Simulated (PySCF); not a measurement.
**BH2F (SMILES [H]B([H])F): M06-2X/STO-3G**

What is the vertical ionisation energy of BH2F at M06-2X/STO-3G? Input form: a Python script.

The calculation is run with PySCF 2.14.0.

7 further runs of the same task are left out: 7 set aside as unsound or not needed.

**1. The system as given**

BH2F: 4 atoms, total charge 0, spin state singlet. As SMILES, `[H]B([H])F`. Geometry: relaxed at GFN2-xTB.

Bond lengths: B1–F4 1.306 Å, B1–H2 1.171 Å, B1–H3 1.171 Å. Angles: H2–B1–F4 117.3°, H3–B1–F4 117.3°, H2–B1–H3 125.4°.

**2. A single-point energy at M06-2X/STO-3G**

run.py reads:

```python
from pyscf import gto, dft

mol = gto.M(
    atom='B 0.029990 0.049200 0.000600; H 1.198420 -0.033970 0.015630; H -0.578270 1.050180 -0.019450; F -0.650140 -1.065400 0.003230',
    max_memory=1860,
    charge=0,
    basis='sto-3g',
    verbose=4,
)

mf = dft.RKS(mol)
mf.xc = 'm06-2x'
mf.grids.level = 5
mf.conv_tol = 1e-10
mf.kernel()
if not mf.converged:
    mf = mf.newton().run(mf.mo_coeff, mf.mo_occ)

etot = mf.e_tot
print('E(%s) = %.9f' % ('M06-2X', etot))
```

Run with:

```bash
$ OMP_NUM_THREADS=1 python run.py
```

The program printed:

```text
PySCF version 2.14.0

[INPUT] num. atoms = 4
[INPUT] num. electrons = 16
[INPUT] charge = 0
[INPUT] spin (= nelec alpha-beta = 2S) = 0
[INPUT] symmetry False subgroup None
[INPUT] Mole.unit = angstrom
[INPUT] Symbol           X                Y                Z      unit          X                Y                Z       unit  Magmom
[INPUT]  1 B      0.029990000000   0.049200000000   0.000600000000 AA    0.056672886476   0.092974525329   0.001133835675 Bohr   0.0
[INPUT]  2 H      1.198420000000  -0.033970000000   0.015630000000 AA    2.264685582201  -0.064193996451   0.029536419327 Bohr   0.0
[INPUT]  3 H     -0.578270000000   1.050180000000  -0.019450000000 AA   -1.092771926052   1.984552581496  -0.036755173123 Bohr   0.0
[INPUT]  4 F     -0.650140000000  -1.065400000000   0.003230000000 AA   -1.228586542625  -2.013314213112   0.006103815382 Bohr   0.0

nuclear repulsion = 27.5083481838548
number of shells = 8
number of NR pGTOs = 36
number of NR cGTOs = 12
basis = sto-3g
ecp = {}

******** <class 'pyscf.dft.rks.RKS'> ********
method = RKS
initial guess = minao
damping factor = 0
level_shift factor = 0
DIIS = <class 'pyscf.scf.diis.CDIIS'>
diis_start_cycle = 1
diis_space = 8
diis_damp = 0
SCF conv_tol = 1e-10
SCF conv_tol_grad = None
SCF max_cycles = 50
direct_scf = True
direct_scf_tol = 1e-13
XC library pyscf.dft.libxc version 7.0.0
    S. Lehtola, C. Steigemann, M. J.T. Oliveira, and M. A.L. Marques.,  SoftwareX 7, 1–5 (2018)
XC functionals = m06-2x
    Y. Zhao and D. G. Truhlar.,  Theor. Chem. Acc. 120, 215 (2008)
    Y. Zhao and D. G. Truhlar.,  Theor. Chem. Acc. 120, 215 (2008)
radial grids:
    Treutler-Ahlrichs [JCP 102, 346 (1995); DOI:10.1063/1.469408] (M4) radial grids

becke partition: Becke, JCP 88, 2547 (1988); DOI:10.1063/1.454033
pruning grids: <function nwchem_prune>
grids dens level: 5
symmetrized grids: False
atomic radii adjust function: <function treutler_atomic_radii_adjust>
small_rho_cutoff = 0
Set gradient conv threshold to 1e-05
Initial guess from minao.
tot grids = 134120
init E= -124.129622472104
  HOMO = -0.319938336388204  LUMO = 0.0519606007843189  gap/eV = 10.11989
cycle= 1 E= -124.108022318456  delta_E= 0.0216  |g|= 0.361  |ddm|=  2.1
  HOMO = -0.219411161243767  LUMO = 0.117802982992979  gap/eV = 9.17606
cycle= 2 E= -124.119366067512  delta_E= -0.0113  |g|= 0.389  |ddm|= 0.928
  HOMO = -0.301462725248159  LUMO = 0.131478870257094  gap/eV = 11.78094
cycle= 3 E= -124.163094621922  delta_E= -0.0437  |g|= 0.011  |ddm|= 0.422
  HOMO = -0.302055817436292  LUMO = 0.139816517292616  gap/eV = 12.02396
cycle= 4 E= -124.163158799449  delta_E= -6.42e-05  |g|= 0.00155  |ddm|= 0.0254
  HOMO = -0.30258136630158  LUMO = 0.13866886000516  gap/eV = 12.00703
cycle= 5 E= -124.163159936239  delta_E= -1.14e-06  |g|= 0.000138  |ddm|= 0.00358
  HOMO = -0.30250388768076  LUMO = 0.138705425487768  gap/eV = 12.00592
cycle= 6 E= -124.163159946591  delta_E= -1.04e-08  |g|= 2.62e-05  |ddm|= 0.000286
  HOMO = -0.302513151323277  LUMO = 0.138706385020046  gap/eV = 12.00620
cycle= 7 E= -124.163159946963  delta_E= -3.72e-10  |g|= 7.34e-06  |ddm|= 5.53e-05
  HOMO = -0.302515126961323  LUMO = 0.138707119170406  gap/eV = 12.00627
cycle= 8 E= -124.163159946988  delta_E= -2.47e-11  |g|= 1.72e-07  |ddm|= 1.58e-05
  HOMO = -0.30251511817141  LUMO = 0.138707094417657  gap/eV = 12.00627
Extra cycle  E= -124.163159946988  delta_E= -5.68e-14  |g|= 4.32e-08  |ddm|= 3.94e-07
converged SCF energy = -124.163159946988
E(M06-2X) = -124.163159947
```

Wall time 2.1 s (1 thread of Arm Neoverse V1, shared host); peak memory 0.17 GiB.

**3. The doublet cation at the same level**

input.py reads:

```python
from pyscf import gto, dft

molecule = gto.M(
    atom='''
B      0.056673     0.092975     0.001134
H      2.264686    -0.064194     0.029536
H     -1.092772     1.984553    -0.036755
F     -1.228587    -2.013314     0.006104
''',
    max_memory=1860,
    basis='sto-3g',
    unit='bohr',
    spin=1,
    verbose=4,
    charge=1,
)

mf = dft.UKS(molecule)
mf.xc = 'm06-2x'
mf.conv_tol = 1e-10
mf.grids.level = 5
mf.kernel()
if not mf.converged:
    mf = mf.newton().run(mf.mo_coeff, mf.mo_occ)

etot = mf.e_tot
print(f'total energy: {etot:.8f} hartree')
```

Run with:

```bash
$ OMP_NUM_THREADS=1 python input.py
```

The program printed:

```text
PySCF version 2.14.0

[INPUT] num. atoms = 4
[INPUT] num. electrons = 15
[INPUT] charge = 1
[INPUT] spin (= nelec alpha-beta = 2S) = 1
[INPUT] symmetry False subgroup None
[INPUT] Mole.unit = bohr
[INPUT] Symbol           X                Y                Z      unit          X                Y                Z       unit  Magmom
[INPUT]  1 B      0.029990060074   0.049200251185   0.000600086957 AA    0.056673000000   0.092975000000   0.001134000000 Bohr   0.0
[INPUT]  2 H      1.198420221090  -0.033970001878   0.015629778102 AA    2.264686000000  -0.064194000000   0.029536000000 Bohr   0.0
[INPUT]  3 H     -0.578270039131   1.050180221463  -0.019449908387 AA   -1.092772000000   1.984553000000  -0.036755000000 Bohr   0.0
[INPUT]  4 F     -0.650140242033  -1.065399887226   0.003230097695 AA   -1.228587000000  -2.013314000000   0.006104000000 Bohr   0.0

nuclear repulsion = 27.5083434166015
number of shells = 8
number of NR pGTOs = 36
number of NR cGTOs = 12
basis = sto-3g
ecp = {}

******** <class 'pyscf.dft.uks.UKS'> ********
method = UKS
initial guess = minao
damping factor = 0
level_shift factor = 0
DIIS = <class 'pyscf.scf.diis.CDIIS'>
diis_start_cycle = 1
diis_space = 8
diis_damp = 0
SCF conv_tol = 1e-10
SCF conv_tol_grad = None
SCF max_cycles = 50
direct_scf = True
direct_scf_tol = 1e-13
number electrons alpha = 8  beta = 7
XC library pyscf.dft.libxc version 7.0.0
    S. Lehtola, C. Steigemann, M. J.T. Oliveira, and M. A.L. Marques.,  SoftwareX 7, 1–5 (2018)
XC functionals = m06-2x
    Y. Zhao and D. G. Truhlar.,  Theor. Chem. Acc. 120, 215 (2008)
    Y. Zhao and D. G. Truhlar.,  Theor. Chem. Acc. 120, 215 (2008)
radial grids:
    Treutler-Ahlrichs [JCP 102, 346 (1995); DOI:10.1063/1.469408] (M4) radial grids

becke partition: Becke, JCP 88, 2547 (1988); DOI:10.1063/1.454033
pruning grids: <function nwchem_prune>
grids dens level: 5
symmetrized grids: False
atomic radii adjust function: <function treutler_atomic_radii_adjust>
small_rho_cutoff = 0
Set gradient conv threshold to 1e-05
tot grids = 134120
init E= -124.129621966922
[... the frontier-level lines of each cycle are left out ...]


cycle= 1 E= -123.68039833032  delta_E= 0.449  |g|= 0.304  |ddm|=  1.5
cycle= 2 E= -123.570732343435  delta_E= 0.11  |g|= 0.605  |ddm|= 0.91
cycle= 3 E= -123.76328881037  delta_E= -0.193  |g|= 0.0522  |ddm|=  0.5
cycle= 4 E= -123.765915279776  delta_E= -0.00263  |g|= 0.0168  |ddm|= 0.081
cycle= 5 E= -123.766502429137  delta_E= -0.000587  |g|= 0.00614  |ddm|= 0.0492
cycle= 6 E= -123.766608248104  delta_E= -0.000106  |g|= 0.00159  |ddm|= 0.0301
cycle= 7 E= -123.766610131896  delta_E= -1.88e-06  |g|= 0.000173  |ddm|= 0.00241
cycle= 8 E= -123.766610193478  delta_E= -6.16e-08  |g|= 3.58e-05  |ddm|= 0.000716
cycle= 9 E= -123.766610195672  delta_E= -2.19e-09  |g|= 9.96e-06  |ddm|= 0.000122
cycle= 10 E= -123.766610195932  delta_E= -2.6e-10  |g|= 1.59e-06  |ddm|= 4.87e-05
cycle= 11 E= -123.766610195939  delta_E= -6.99e-12  |g|= 1.82e-07  |ddm|= 7.47e-06
Extra cycle  E= -123.766610195939  delta_E=    0  |g|= 2.17e-07  |ddm|= 4.58e-07
converged SCF energy = -123.766610195939  <S^2> = 0.75566313  2S+1 = 2.0056551
total energy: -123.76661020 hartree
```

It took 4.2 s on 1 thread of Arm Neoverse V1, shared host; peak memory 0.18 GiB.

**4. Results**

Level: M06-2X/STO-3G.

| quantity | value |
| --- | --- |
| singlet BH2F: total energy | -124.16316 Eh |
| singlet BH2F: dipole moment | 0.25 D |
| singlet BH2F: HOMO energy | -8.23 eV |
| singlet BH2F: LUMO energy | 3.77 eV |
| singlet BH2F: HOMO–LUMO gap | 12.01 eV |
| doublet cation: total energy | -123.76661 Eh |
| doublet cation: HOMO energy (highest over α and β) | -20.43 eV |
| doublet cation: LUMO energy (lowest over α and β) | -13.42 eV |
| doublet cation: ⟨S²⟩ | 0.756 |
| vertical ionisation energy (to the doublet cation) | 10.791 eV |

**Reading.** Removing an electron at fixed nuclei costs 10.79 eV (1041 kJ/mol). The negative HOMO energy of the first species, 8.23 eV, lies 2.56 eV below that difference. In a minimal basis such a difference can be off by several eV, whatever the method.
